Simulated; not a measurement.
# HO+ (singlet): inputs that go wrong at distance O1–H2 = 2.313 Å

3 inputs are run for HO+ (singlet) as typed; the log has to tell whether the result can be used and what must change.

Method: the settings change from run to run; program: unnamed code, Gaussian basis.

30 further runs of the same task are left out: 2 for a known fault of the program, 18 that didn't finish, 10 set aside as unsound or not needed.

## 1. What is computed

The geometry derives from a PBE0/def2-TZVP stationary point (not a proven minimum). One bond is set to the value named and the two fragments are kept rigid.

2 atoms, charge 1, spin multiplicity 1.

Atoms are counted from 1 here; the program's logs count them from 0.

No contacts short enough for the rule that draws bonds.

## 2. Input 1

Input file in.yaml:

```yaml
crystal:
  periodic: [false, false, false]
  atoms:
    - {symbol: O, position_ang: [0.000000, 0.000000, 0.000000]}
    - {symbol: H, position_ang: [0.000000, 0.000000, 2.313000]}
basis:
  gaussian: {orbitals: def2-SVP, point_charges: [{charge: -1.00, position_ang: [4.781, 0.462, -0.402]}]}
total_charge: 1
correlation: {active_space: {window: {electrons: 6, orbitals: 3}, fixed_orbitals: true, states: [{multiplicity: 1, weights: [1, 1]}], root: 1}}
output: {forces: true}
```

Started as:

```bash
> dft run in.yaml --threads 1 --pin off --events-out ev --progress --plain --max-ram 2393MiB
```

The program printed:

```text
Functional definition: HF
  name "HF"
  cite "Fock, Z. Phys. 61, 126 (1930) doi:10.1007/BF01340294"
  parent pbe
  exchange = exact_x
  correlation = 0
259 factors; integrals over basis functions are off by at most 1.6e-7 eV
mean field evaluation 1: about -2031.6042 eV, gradient 2.6e1 eV
mean field evaluation 2: about -2031.6039 eV, gradient 2.6e1 eV
mean field evaluation 4: about -2033.2473 eV, gradient 1.0e0 eV
mean field evaluation 8: about -2033.2591 eV, gradient 9.5e-3 eV
mean field evaluation 16: about -2033.2278 eV, gradient 5.5e-1 eV
mean field evaluation 32: about -2032.6156 eV, gradient 4.2e0 eV
mean field evaluation 64: about -2033.1917 eV, gradient 1.0e-1 eV
mean field -2033.25911005 eV, -74.7208941017 hartree, gradient 2.4e-6 eV, S^2 0.000000; 8 other end points of the search recorded, 0 dependent functions left out
reference -2033.25911005 eV, -74.7208941017 hartree; 4, 4 occupied and 15, 15 virtual orbitals, 259 factors
Error: 2 states are sought, and the space of determinants holds 1 states of this symmetry and spin
```

It took 0.12 s on 1 thread of Arm Neoverse V1, shared host.

Diagnosis: The run stopped with an error. It says: «2 states are sought, and the space of determinants holds 1 states of this symmetry and spin». Cure: ask for fewer states or enlarge the space.

## 3. Input 2

Input file in.yaml:

```yaml
crystal:
  periodic: [false, false, false]
  atoms:
    - {symbol: O, position_ang: [0.000000, 0.000000, 0.000000]}
    - {symbol: H, position_ang: [0.000000, 0.000000, 2.313000]}
basis:
  gaussian: {orbitals: cc-pVTZ-DK}
total_charge: 1
correlation: {method: fic_mrcisd_q, electrons: valence, active_space: {window: {electrons: 2, orbitals: 2}, states: [{multiplicity: 1, irrep: T2g, weights: [1]}]}}
```

Launched as before.

The program printed:

```text
Functional definition: HF
  name "HF"
  cite "Fock, Z. Phys. 61, 126 (1930) doi:10.1007/BF01340294"
  parent pbe
  exchange = exact_x
  correlation = 0
449 factors; integrals over basis functions are off by at most 1.5e-7 eV
mean field evaluation 1: about -2032.6537 eV, gradient 3.2e1 eV
mean field evaluation 2: about -2032.6552 eV, gradient 3.2e1 eV
mean field evaluation 4: about -2034.4699 eV, gradient 1.1e0 eV
mean field evaluation 8: about -2034.4792 eV, gradient 2.1e-4 eV
mean field evaluation 16: about -2034.4793 eV, gradient 9.4e-3 eV
mean field evaluation 32: about -2033.3935 eV, gradient 1.9e0 eV
mean field -2034.47923893 eV, -74.7657330110 hartree, gradient 1.5e-6 eV, S^2 0.000000; 8 other end points of the search recorded, 0 dependent functions left out; unrestricted orbitals would lower it
reference -2034.47923893 eV, -74.7657330110 hartree; 4, 4 occupied and 40, 40 virtual orbitals, 449 factors
Error: the irrep T2g is not accepted for these orbitals, which take A1, B1, B2, A2, or 1 to 4
```

Run time: 0.24 s. Hardware: 1 thread of Arm Neoverse V1, shared host.

What is wrong: The run stopped with an error. The symmetry label isn't in the molecule's group. Cure: name an irrep that the log lists.

## 4. Input 3

Input file in.yaml:

```yaml
crystal:
  periodic: [false, false, false]
  atoms:
    - {symbol: O, position_ang: [0.000000, 0.000000, 0.000000]}
    - {symbol: H, position_ang: [0.000000, 0.000000, 2.313000]}
basis:
  gaussian: {orbitals: 6-31G}
total_charge: 1
magnetization: {spin_polarized: false}
hamiltonian: {xc: {name: r2SCAN}}
correlation: {method: sc_nevpt2, electrons: outside_noble_gas, diis_vectors: 1}
```

The command is unchanged.

The program printed:

```text
Error: "diis_vectors" apply only to coupled cluster; leave them out
```

Wall time 0.03 s (1 thread of Arm Neoverse V1, shared host).

**Diagnosis.** The run was refused. It says: «"diis_vectors" apply only to coupled cluster».

## 5. How the runs ended

| input | level | ended | cause | time |
| --- | --- | --- | --- | --- |
| 1 | CASCI(6,3)/def2-SVP | stopped by an error | 2 states are sought, and the space of determinants holds 1 states of this symmetry and spin | 0.12 s |
| 2 | MRCISD+Q(2,2)/cc-pVTZ-DK | stopped by an error | the symmetry label isn't in the molecule's group | 0.24 s |
| 3 | 'sc_nevpt2'/6-31G | refused | "diis_vectors" apply only to coupled cluster | 0.03 s |

2 stopped by an error, 1 refused.
